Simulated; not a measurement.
SrO (rock salt, Fm-3m), plane-wave PAW PBE, all energies at zero smearing, with the estimated change up to a 700 eV cutoff added, with one set of potentials and settings (totals compare only within such a set). Cell of 2 atoms (1 Sr, 1 O): -4114.635 eV.

```
element                            reference phase  E (eV/atom)
-------  -----------------------------------------  -----------
Sr                       C2/m, 3 atoms in the cell   -3544.2201
O        C2/m, 4 atoms in the cell, spin-polarised    -565.0000
```

Formation energy per atom, worked out: (-4114.635 − 1×(-3544.2201) − 1×(-565.0000))/2 = -2.707 eV/atom (-261 kJ per mol of atoms), at 0 K, without zero-point energy or fitted corrections.

Measured, for comparison: ΔH_f (eV/atom) -3.07 [room temperature; 298 K; as given in arXiv:1811.08952] against -2.71. The calculation is for a static lattice.

The PBE relaxation kept the symmetry of its start; phonons on a q-mesh show no instability. The references are the lowest solids computed at this level, not always the standard phases (solids in place of the gases).

Potentials: the later of the program's two PAW sets.
